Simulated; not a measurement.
**H₂O (triplet): correlated methods under varied settings at distance H1–H2 along a hydrogen transfer = 1.246 Å**

Aim: run H₂O (triplet) at one geometry under a spread of methods and options, and see what each costs and gives.

Computed with an electronic-structure code, Gaussian basis. Level: the settings change from run to run.

10 further runs of the same task are left out: 1 for a mislabelled method, 6 that didn't finish, 3 set aside as unsound or not needed.

## (1) What is computed

The geometry derives from fragments relaxed apart (PBE0/def2-TZVP) and kept rigid, so it is no stationary point. A hydrogen atom is moved between rigid fragments.

3 atoms, charge 0, spin multiplicity 3.

Atoms are counted from 1 here; the program's logs count them from 0.

Bond lengths: H2–O3 0.990 Å.

Coordinates:

```xyz
3
H2O
H     0.0000    0.0000   -1.1607
H     0.0000    0.0000    0.0853
O     0.0000    0.0000    1.0753
```

## (2) HF/6-31++G**

File in.yaml:

```yaml
crystal:
  periodic: [false, false, false]
  atoms:
    - {symbol: H, position_ang: [0.000000, 0.000000, -1.160667]}
    - {symbol: H, position_ang: [0.000000, 0.000000, 0.085333]}
    - {symbol: O, position_ang: [0.000000, 0.000000, 1.075333]}
basis:
  gaussian: {orbitals: "6-31++G**"}
magnetization: {spin_polarized: false, initial_magnetization: 2}
hamiltonian: {xc: hf}
scf: {lower_state_search: off}
output: {orbitals: {seedname: orbitals}}
```

Run with:

```bash
$ dft run in.yaml --threads 1 --pin off --events-out ev --progress --plain --max-ram 2393MiB
```

The log of the run:

```text
Functional definition: HF
  name "HF"
  cite "Fock, Z. Phys. 61, 126 (1930) doi:10.1007/BF01340294"
  parent pbe
  exchange = exact_x
  correlation = 0
these checks for a lower state are left out or cut short: stability, starts, cluster_reference, orbital_swaps, neighbouring_geometries, increment
318 factors; their error is unknown
mean field evaluation 1: about -2063.4840 eV, gradient 1.3e1 eV
mean field evaluation 2: about -2064.2971 eV, gradient 4.8e0 eV
mean field evaluation 4: about -2064.4682 eV, gradient 4.4e-1 eV
mean field evaluation 8: about -2064.5459 eV, gradient 1.6e-2 eV
mean field -2064.54594829 eV, -75.8706642002 hartree, gradient 2.9e-6 eV, S^2 2.000000; 0 other end points of the search recorded, 0 dependent functions left out
reference -2064.54594829 eV, -75.8706642002 hartree; 6, 4 occupied and 25, 27 virtual orbitals, 318 factors
Total energy: -2064.54594829 eV, -75.8706642002 hartree
Checks for a lower state left out: stability, starts, cluster_reference, orbital_swaps, neighbouring_geometries, increment
```

Wall time 0.06 s (1 thread of Arm Neoverse V1, shared host).

## (3) CASSCF(6,7)/def2-SVPD

Changes to in.yaml since step 2:

```diff
@@ -7,6 +7,5 @@
 basis:
-  gaussian: {orbitals: "6-31++G**"}
+  gaussian: {orbitals: def2-SVPD}
 magnetization: {spin_polarized: false, initial_magnetization: 2}
-hamiltonian: {xc: hf}
-scf: {lower_state_search: off}
-output: {orbitals: {seedname: orbitals}}
+correlation: {active_space: {window: {electrons: 6, orbitals: 7}}}
+output: {forces: true}
```

Same command.

The log of the run, cut to the lines that bear on the results:

```text
Functional definition: HF
  name "HF"
  cite "Fock, Z. Phys. 61, 126 (1930) doi:10.1007/BF01340294"
  parent pbe
[...]
379 factors; integrals over basis functions are off by at most 1.3e-3 eV
[...]
mean field -2062.96553934 eV, -75.8125852425 hartree, gradient 3.5e-6 eV, S^2 2.000000; 2 other end points of the search recorded, 0 dependent functions left out
reference -2062.96553934 eV, -75.8125852425 hartree; 6, 4 occupied and 33, 35 virtual orbitals, 379 factors
state -2064.78994094 eV, -75.8796307647 hartree
[...]
Total energy: -2064.78994094 eV, -75.8796307647 hartree
Atom 0 at     0.000000     0.000000    -1.160667 Å, force    -0.000000    -0.000000    -1.178481 eV/Å
Atom 1 at     0.000000     0.000000     0.085333 Å, force    -0.000000    -0.000000     0.580695 eV/Å
Atom 2 at     0.000000     0.000000     1.075333 Å, force    -0.000000     0.000000     0.597786 eV/Å
Dipole moment:    -0.000000    -0.000000    -0.369378 e Å
```

Run time: 1.6 s. Hardware: 1 thread of Arm Neoverse V1, shared host.

From the report: 1,225 determinants; active occupations 1.98, 1.97, 1.00, 0.99, 0.02, 0.02, 0.01.

## (4) MRCISD+Q(4,5)/6-31G

File in.yaml:

```yaml
crystal:
  periodic: [false, false, false]
  atoms:
    - {symbol: H, position_ang: [0.000000, 0.000000, -1.160667]}
    - {symbol: H, position_ang: [0.000000, 0.000000, 0.085333]}
    - {symbol: O, position_ang: [0.000000, 0.000000, 1.075333]}
basis:
  gaussian: {orbitals: 6-31G, point_charges: [{charge: 1.00, position_ang: [3.996, 0.731, -0.550]}]}
magnetization: {spin_polarized: false, initial_magnetization: 2}
correlation: {method: fic_mrcisd_q, electrons: valence, active_space: {window: {electrons: 4, orbitals: 5}}}
scf: {lower_state_search: full}
```

The command is unchanged.

The log of the run, cut to the lines that bear on the results:

```text
Functional definition: HF
  name "HF"
  cite "Fock, Z. Phys. 61, 126 (1930) doi:10.1007/BF01340294"
  parent pbe
[...]
139 factors; integrals over basis functions are off by at most 4.3e-4 eV
[...]
mean field -2063.72567933 eV, -75.8405198717 hartree, gradient 3.4e-6 eV, S^2 2.000000; 9 other end points of the search recorded, 0 dependent functions left out
reference -2063.72567933 eV, -75.8405198717 hartree; 6, 4 occupied and 7, 9 virtual orbitals, 139 factors
state -2064.65445695 eV, -75.8746518199 hartree
contracted CI cycle   1: correlation 0.00000000 eV, 0.0000000000 hartree, residual 1.30e1 eV
contracted CI cycle   2: correlation -1.81739659 eV, -0.0667880927 hartree, residual 2.09e0 eV
contracted CI cycle   3: correlation -1.87605034 eV, -0.0689435785 hartree, residual 4.44e-1 eV
contracted CI cycle   4: correlation -1.87871839 eV, -0.0690416273 hartree, residual 1.21e-1 eV
contracted CI cycle   5: correlation -1.87892853 eV, -0.0690493500 hartree, residual 4.12e-2 eV
contracted CI cycle   6: correlation -1.87895428 eV, -0.0690502962 hartree, residual 1.61e-2 eV
contracted CI cycle   7: correlation -1.87895846 eV, -0.0690504499 hartree, residual 6.13e-3 eV
contracted CI cycle   8: correlation -1.87895910 eV, -0.0690504733 hartree, residual 2.65e-3 eV
contracted CI cycle   9: correlation -1.87895925 eV, -0.0690504787 hartree, residual 1.51e-3 eV
contracted CI cycle  10: correlation -1.87895930 eV, -0.0690504808 hartree, residual 9.10e-4 eV
state -2064.65445695 eV, -75.8746518199 hartree; corrected -2066.57641072 eV, -75.9452823182 hartree
Total energy: -2066.57641072 eV, -75.9452823182 hartree
```

Run time: 0.45 s. Hardware: 1 thread of Arm Neoverse V1, shared host.

From the report: 100 determinants; active occupations 1.97, 1.00, 1.00, 0.03, 0.00.

## (5) CCSD(T) on ROHF/6-31G

File in.yaml:

```yaml
crystal:
  periodic: [false, false, false]
  atoms:
    - {symbol: H, position_ang: [0.000000, 0.000000, -1.160667]}
    - {symbol: H, position_ang: [0.000000, 0.000000, 0.085333]}
    - {symbol: O, position_ang: [0.000000, 0.000000, 1.075333]}
basis:
  gaussian: {orbitals: 6-31G}
magnetization: {spin_polarized: false, initial_magnetization: 2}
correlation: {method: ccsd_t, electrons: all}
output: {forces: true}
```

Same command.

The log of the run, cut to the lines that bear on the results:

```text
Functional definition: HF
  name "HF"
  cite "Fock, Z. Phys. 61, 126 (1930) doi:10.1007/BF01340294"
  parent pbe
[...]
139 factors; integrals over basis functions are off by at most 4.3e-4 eV
[...]
mean field -2063.79564266 eV, -75.8430909768 hartree, gradient 7.0e-6 eV, S^2 2.000000; 3 other end points of the search recorded, 0 dependent functions left out
[...]
determinant -2063.79564266 eV, -75.8430909768 hartree, with singles and doubles -2066.65257732 eV, -75.9480813892 hartree
determinant -2060.54605794 eV, -75.7236709409 hartree, with singles and doubles -2062.87160926 eV, -75.8091333759 hartree
reference -2063.79564266 eV, -75.8430909768 hartree; 6, 4 occupied and 7, 9 virtual orbitals, 139 factors
second order -2.50176869 eV of doubles, -0.05167711 eV of singles
cycle   1  -2.85696160 eV  change   -2.7e-5 eV  update   3.1e-4
[...]
cycle   7  -2.85703105 eV  change    5.6e-7 eV  update   6.5e-7
perturbative correction -0.01829884 eV, -0.0006724699 hartree
[...]
Total energy: -2066.67097254 eV, -75.9487574011 hartree
Atom 0 at     0.000000     0.000000    -1.160667 Å, force    -0.000000    -0.000000    -0.902800 eV/Å
Atom 1 at     0.000000     0.000000     0.085333 Å, force    -0.000000     0.000000    -0.715146 eV/Å
Atom 2 at     0.000000     0.000000     1.075333 Å, force    -0.000000     0.000000     1.617945 eV/Å
Dipole moment:     0.000000    -0.000000    -0.406650 e Å
```

Run time: 0.33 s. Hardware: 1 thread of Arm Neoverse V1, shared host.

From the report: correlation -2.8753 eV; T1 0.018; largest double amplitude 0.05.

## (6) All runs side by side

| level | correlated | functions | energy (eV) | time |
| --- | --- | --- | --- | --- |
| HF/6-31++G** |  | 31 | -2064.5459 | 0.06 s |
| CASSCF(6,7)/def2-SVPD |  | 39 | -2064.7899 | 1.6 s |
| MRCISD+Q(4,5)/6-31G (beside a point charge) | valence | 13 | -2066.5764 | 0.45 s |
| CCSD(T) on ROHF/6-31G | all | 13 | -2066.6710 | 0.33 s |

## (7) Summary of results

| quantity | value |
| --- | --- |
| runs | 4 |
| quickest | HF/6-31++G**, 0.06 s |
| slowest | CASSCF(6,7)/def2-SVPD, 1.6 s |

**Reading.** Total energies in different bases, with other cores or another treatment of relativity can't be set against each other. CASSCF(6,7)/def2-SVPD took 28 times as long as HF/6-31++G**; the jobs differ in more than the method.
